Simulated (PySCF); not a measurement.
**H2O: fields and orbitals**

For H2O, the scripts below see where an electron leaves and enters, analyse its density (charges, bond critical points, surface potential) and localise its valence orbitals.

Computed with PySCF 2.14.0. Level: levels as typed in each script, gas phase, geometry from GFN2-xTB.

### 1 Where the work starts

SMILES `O`, 3 atoms, charge 0, spin multiplicity 1.

Bond lengths: O1–H2 0.959 Å, O1–H3 0.959 Å. Angles: H2–O1–H3 107.2°.

As a file:

| atom | x (Å) | y (Å) | z (Å) |
| --- | --- | --- | --- |
| O1 | 0.0000 | 0.1138 | 0.0000 |
| H2 | 0.7722 | -0.4552 | 0.0000 |
| H3 | -0.7722 | -0.4552 | 0.0000 |

### 2 Removing and adding an electron (PBE/def2-svp)

Contents of input.py:

```python
import numpy as np
from pyscf import gto, scf, dft
from pyscf.scf import atom_ks, atom_hf
from scipy.linalg import block_diag

def solve(mol, dm0=None, hcore=None):
    mf = (dft.UKS if mol.spin else dft.RKS)(mol, xc='pbe')
    mf.grids.level = 3
    mf = mf.density_fit(auxbasis='def2-universal-jkfit')
    mf.conv_tol, mf.max_cycle = 1e-8, 80
    if hcore is not None:
        mf.get_hcore = lambda *args: hcore
    mf.kernel(dm0)
    if not mf.converged:
        mf = mf.newton().run(mf.mo_coeff, mf.mo_occ, max_cycle=30)
    assert mf.converged, 'SCF not converged'
    return mf

mol = gto.M(atom='''
O      0.00000     0.11381     0.00000
H      0.77220    -0.45522     0.00000
H     -0.77219    -0.45522     0.00000
''', basis='def2-svp', charge=0, spin=0, verbose=4)
mf = solve(mol)
out = dict(e0=mf.e_tot, dm0=mf.make_rdm1(), c=mf.mo_coeff, occ=mf.mo_occ, eps=mf.mo_energy)
for name, dq, spin in [('cation', 1, 1), ('anion', -1, 1)]:
    ion = mol.copy().set(charge=mol.charge + dq, spin=spin).build()
    mi = solve(ion)
    if spin and dq > 0 and mol.nao < 130:
        c, _, stable, _ = mi.stability(return_status=True)
        if not stable:
            mi = solve(ion, mi.make_rdm1(c, mi.mo_occ))
    print(name, 'vertical energy change / eV', (mi.e_tot - mf.e_tot) * 27.211386)
    out.update({'e_' + name: mi.e_tot, 'dm_' + name: mi.make_rdm1(), 's2_' + name: mi.spin_square()[0], 'eps_' + name: mi.mo_energy, 'occ_' + name: mi.mo_occ})
# spherically averaged free atoms, for the promolecule
atm = atom_ks.get_atm_nrks(mol, xc='pbe')
pro = block_diag(*[(atm[a[0]][2] * atm[a[0]][3]) @ atm[a[0]][2].T for a in mol._atom])
np.savez('result.npz', pro=pro, **out)
```

The run is started by

```
> OMP_NUM_THREADS=1 python input.py
```

### 4 Density, bond paths and surface potential (M06-2X/def2-svpd)

Contents of input.py:

```python
import numpy as np
from pyscf import gto, scf, dft
from pyscf.scf import atom_ks, atom_hf
from scipy.linalg import block_diag

def solve(mol, dm0=None, hcore=None):
    mf = (dft.UKS if mol.spin else dft.RKS)(mol, xc='m062x')
    mf.grids.level = 3
    mf = mf.density_fit(auxbasis='def2-universal-jkfit')
    mf.conv_tol, mf.max_cycle = 1e-8, 80
    if hcore is not None:
        mf.get_hcore = lambda *args: hcore
    mf.kernel(dm0)
    if not mf.converged:
        mf = mf.newton().run(mf.mo_coeff, mf.mo_occ, max_cycle=30)
    assert mf.converged, 'SCF not converged'
    return mf

mol = gto.M(atom='''
O      0.00000     0.11381     0.00000
H      0.77220    -0.45522     0.00000
H     -0.77219    -0.45522     0.00000
''', basis='def2-svpd', charge=0, spin=0, verbose=4)
mf = solve(mol)
mf.analyze()
# spherically averaged free atoms, for the promolecule
atm = atom_ks.get_atm_nrks(mol, xc='m062x')
pro = block_diag(*[(atm[a[0]][2] * atm[a[0]][3]) @ atm[a[0]][2].T for a in mol._atom])
np.savez('result.npz', e=mf.e_tot, c=mf.mo_coeff, occ=mf.mo_occ, eps=mf.mo_energy, pro=pro, dip=mf.dip_moment(verbose=0), s2=mf.spin_square()[0])
```

### 6 Localised orbitals (TPSS/def2-tzvp)

Contents of input.py:

```python
import numpy as np
from pyscf import gto, scf, dft, lo
from pyscf.data.elements import chemcore

def solve(mol, dm0=None, hcore=None):
    mf = (dft.UKS if mol.spin else dft.RKS)(mol, xc='tpss')
    mf.grids.level = 3
    mf = mf.density_fit(auxbasis='def2-universal-jkfit')
    mf.conv_tol, mf.max_cycle = 1e-8, 80
    if hcore is not None:
        mf.get_hcore = lambda *args: hcore
    mf.kernel(dm0)
    if not mf.converged:
        mf = mf.newton().run(mf.mo_coeff, mf.mo_occ, max_cycle=30)
    assert mf.converged, 'SCF not converged'
    return mf

mol = gto.M(atom='''
O      0.00000     0.11381     0.00000
H      0.77220    -0.45522     0.00000
H     -0.77219    -0.45522     0.00000
''', basis='def2-tzvp', charge=0, spin=0, verbose=4)
mf = solve(mol)
occ_all = mf.mo_coeff[:, mf.mo_occ > 0]
occ = occ_all[:, chemcore(mol):]
pm = lo.PM(mol, occ, pop_method='meta_lowdin')
loc = pm.kernel()
for _ in range(5):
    new, stable = pm.stability_jacobi(return_status=True)
    if stable:
        break
    loc = pm.kernel(new)
fock, s = mf.get_fock(), mf.get_ovlp()
ortho = lo.orth_ao(mol, 'meta_lowdin')
labels = mol.ao_labels(fmt=None)
vir = loc[:, :0]
both = np.hstack([loc, vir])
p = (ortho.T @ s @ both) ** 2
pop = np.array([p[[l[0] == a for l in labels]].sum(0) for a in range(mol.natm)])
spd = np.array([[p[[l[0] == a and l[2][-1] == k for l in labels]].sum(0) for k in 'spd'] for a in range(mol.natm)])
eps = np.einsum('pi,pq,qi->i', both, fock, both)
for i in np.argsort(eps):
    top = np.argsort(-pop[:, i])[:3]
    print('%3d %s %9.4f Eh ' % (i + 1, 'occ' if i < loc.shape[1] else 'vir', eps[i]), '  '.join('%s%d %.3f' % (mol.atom_symbol(a), a + 1, pop[a, i]) for a in top))
np.savez('result.npz', c=both, nocc=loc.shape[1], pop=pop, spd=spd, eps=eps, e=mf.e_tot)
```

(Steps that only read results are left out.)

**Question.** What will these runs give? Wanted: vertical ionisation energy; dipole moment; HOMO, LUMO.

**Answer**, as computed:

```
                                                 quantity            value
                vertical ionisation energy (PBE/def2-svp)         12.35 eV
                         dipole moment (M06-2X/def2-svpd)           1.89 D
                            HOMO, LUMO (M06-2X/def2-svpd)  -10.91, 0.77 eV
localised occupied orbitals above −45 eV (TPSS/def2-tzvp)                4
```

The ionisation energy from two SCF runs, 12.35 eV, lies 6.2 eV above −ε(HOMO) = 6.19 eV of the same level, PBE/def2-svp, since self-interaction lifts this functional's HOMO. At M06-2X/def2-svpd: The highest Hirshfeld charge is on H2 and H3 (+0.16 e), the lowest on O1 (−0.32 e). Measured dipole moment of H2O: 0.5 D (5 K; molecule matrix; “Infrared spectroscopy of endohedral water in C60”, 2021, arxiv:2102.06389). This calculation gives 1.89 D (+1.39 D). So large a miss can be the level of theory's own, or it may mean another phase, state or a wrong row. 3 values of this kind are on record (0.5 to 1.857 D); this one was drawn at random among those near their median, those with a stated uncertainty first. The geometry is from GFN2-xTB, and vibration is left out. All values hold at the given geometry, in the gas phase.

**Sources of the measured values.**

The water molecule has been measured as vapour, isolated in solid neon, and enclosed singly in $\mathrm{C_{60}}$, where the cage alters its properties.

Infrared absorption of solid $\mathrm{H_2O@C_{60}}$ at 5 K puts the bending fundamental $\nu_2$ at $1569.2\ \mathrm{cm^{-1}}$ for ortho and $1571.0\ \mathrm{cm^{-1}}$ for para water, and the symmetric stretch $\nu_1$ at $3573.2$ and $3573.7\ \mathrm{cm^{-1}}$ respectively [2]. The antisymmetric stretch $\nu_3$, an average of two rovibrational lines, is $3659.6\ \mathrm{cm^{-1}}$ [2]. Combination bands lie at $5205.2$ ($\nu_2+\nu_3$), $6716.6$ ($2\nu_2+\nu_3$, 10 K) and $7065.8\ \mathrm{cm^{-1}}$ ($\nu_1+\nu_3$) [2]. The overtones $2\nu_2$, $3105.5\ \mathrm{cm^{-1}}$ at 10 K, and $2\nu_1$, $7027.0\ \mathrm{cm^{-1}}$, are estimates from para lines less their rotational energy [2]. Relative to free water, the cage lowers the bend and its overtone by 1.6% and the other frequencies by about 2.4% [2]. In solid neon at 6.5 K, a water band in the bending region appears at $1595.9\ \mathrm{cm^{-1}}$ [3]. Anharmonicity places the fundamentals of free water below its harmonic wavenumbers, by roughly $180\ \mathrm{cm^{-1}}$ for the stretches and $50\ \mathrm{cm^{-1}}$ for the bend, and the cage shift is additional.

The caged molecule also absorbs at $110\ \mathrm{cm^{-1}}$ through quantised motion of its centre of mass [2]. Fitted ground-state rotational constants, which absorb translation–rotation coupling, are $A=24.15\pm0.17$, $B=15.3\pm0.8$ and $C=8.48\pm0.07\ \mathrm{cm^{-1}}$ [2]. The dipole moment is $0.50\pm0.05$ D from infrared intensities, against $0.51\pm0.05$ D from earlier dielectric measurements [2]. Both are about a quarter of the free-molecule value, a reduction ascribed to the opposing dipole induced in the cage [2].

For $\mathrm{H_2{}^{17}O}$ vapour at 0.1–0.3 Pa, Lamb-dip spectroscopy gives $216698971.73\pm0.02$ MHz for the $1_{11}\leftarrow0_{00}$ line of the $(200)\leftarrow(000)$ overtone, with hyperfine structure removed [4]. This is a single rovibrational line, not the band origin. The $^{17}\mathrm{O}$ quadrupole coupling constants in the excited (200) state are $\chi_{aa}=-8.86\pm0.09$ and $\chi_{bb}=-1.86\pm0.14$ MHz, with $3\sigma$ uncertainties [4].

Electron impact gives an appearance energy of $12.6\pm0.5$ eV for $\mathrm{H_2O^+}$, measured on residual water from a copper carboxylate sample [5]. Emission from excited $\mathrm{H_2O^+}$ in high bending levels begins at $15.8\pm0.3$ eV, compared with an earlier $15.0\pm0.5$ eV [1]; these are not lowest ionisation energies.

Dissociation to $\mathrm{OH}(A\,^2\Sigma^+)$ has an emission threshold of $9.4\pm0.3$ eV, just above the thermochemical minimum, while an earlier measurement gave $9.0\pm0.3$ eV [1]. The two agree within their uncertainties. Balmer-$\alpha$ emission from the hydrogen fragment starts at $17.74\pm0.3$ eV, and emission from $\mathrm{OH^+}(A\,^3\Pi)$ at about $23.0\pm0.3$ eV [1]. The latter exceeds its thermochemical minimum by more than 1 eV, so it is better read as an onset of detectable emission than as a reaction energy.

Sources

[1] "Diagnostics of collisions between electrons and water molecules in near-ultraviolet and visible wavelengths" (2019, arXiv:1909.08878)
[2] "Infrared spectroscopy of endohedral water in C$_{60}$" (2021, arXiv:2102.06389)
[3] "Separate silicate and carbonaceous solids formed from mixed atomic and molecular species diffusing in neon ice" (2020, arXiv:2002.10728)
[4] "Hyperfine-Resolved Near-Infrared Spectra of H217O" (2021, doi:10.1021/acs.jpca.1c05681)
[5] "Electron interaction with copper(II) carboxylate compounds" (2018, doi:10.3762/bjnano.9.38)

From “Infrared spectroscopy of endohedral water in C60”, 2021, arxiv:2102.06389, for molecules in a matrix of H2O at 5 K: dipole moment 0.5 ± 0.05 D.

Time and hardware: 3 timed runs behind this (inputs of 3 atoms) needed 2 to 3.5 s of wall time each, on one thread of Intel Xeon Platinum 8488C (Sapphire Rapids). The hosts were shared with other jobs.
